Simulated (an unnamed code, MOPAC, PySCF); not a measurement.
## Ladder of methods for the band gap of diamond

Reference value: 5.48 eV (measured, low temperature, zero-point motion not removed; as tabulated in arXiv:1206.3780).

Task: What do PM7 semi-empirical Hartree-Fock (MOPAC), LDA, PBE, RPBE, PBE-D4, rVV10, r²SCAN+rVV10, dielectric-dependent PBE hybrid, r²SCAN0, Hartree–Fock, evGW@PBE, G0W0@PBE give, and how far is each from the reference?

Result: 
```
level (code)                                    value (eV)  cell (Å³/atom)  difference (eV)
----------------------------------------  ----------------  --------------  ---------------
PM7 semi-empirical Hartree-Fock (MOPAC)               9.75            5.70            +4.27
LDA (unnamed code)                               4.10 (indirect)            5.67            -1.38
PBE (unnamed code)                               4.14 (indirect)            5.67            -1.34
RPBE (unnamed code)                              4.14 (indirect)            5.67            -1.34
PBE-D4 (unnamed code)                            4.16 (indirect)            5.63            -1.32
rVV10 (unnamed code)                             4.30 (indirect)            5.76            -1.18
r²SCAN+rVV10 (unnamed code)                      4.34 (indirect)            5.63            -1.14
dielectric-dependent PBE hybrid (unnamed code)   5.43 (indirect)            5.67            -0.05
r²SCAN0 (unnamed code)                           6.13 (indirect)            5.67            +0.65
Hartree–Fock (unnamed code)                     12.56 (indirect)            5.67            +7.08
evGW@PBE (PySCF)                                5.85 ± 0.2            5.67            +0.37
G0W0@PBE (PySCF)                                5.53 ± 0.1            5.67            +0.05
```

Leaving aside PM7 semi-empirical Hartree-Fock (MOPAC) (doubt noted below): Once the reference is moved by up to 0.38 eV (a margin picked here for doubts on the reference and the settings, and for temperature and zero-point motion) and values within 0.03 eV count as equal, the nearest can be G0W0@PBE (+0.05 eV), dielectric-dependent PBE hybrid (-0.05 eV) or evGW@PBE (+0.37 eV). Farthest off among them: Hartree–Fock (+7.08 eV).

Density-functional gaps are differences of (generalised) Kohn–Sham levels of a static lattice; semilocal ones lie below quasiparticle gaps as a rule. Measured gaps hold zero-point and thermal shifts unless a correction is named.  The dielectric-dependent PBE hybrid took an exact-exchange fraction of 0.171 (1/ε∞ as computed). A ± on a computed value is a rough bar: the spread of its extrapolation, a floor set from checks against published values, or a statistical error. PM7 semi-empirical Hartree-Fock (MOPAC): the gap is read on the k mesh or supercell of the run alone and can be too large. PM7 semi-empirical Hartree-Fock (MOPAC): the method was fitted mainly to molecules. PM7 semi-empirical Hartree-Fock (MOPAC): gaps of these semi-empirical methods are Hartree–Fock-like level differences, and their formation enthalpies are fitted 298 K values. Values are at the measured cell; PM7 semi-empirical Hartree-Fock (MOPAC) at the level's own equilibrium cell; PBE-D4 at the level's own equilibrium cell; rVV10 at the level's own equilibrium cell; r²SCAN+rVV10 at the level's own relaxed cell. Cutoffs and k meshes differ between the levels. The unnamed code's density-functional and Hartree–Fock values are scalar-relativistic unless marked +SOC, with PAW data made under PBE.

Differences are worked out from the printed values.

The unnamed code is a first-principles code.
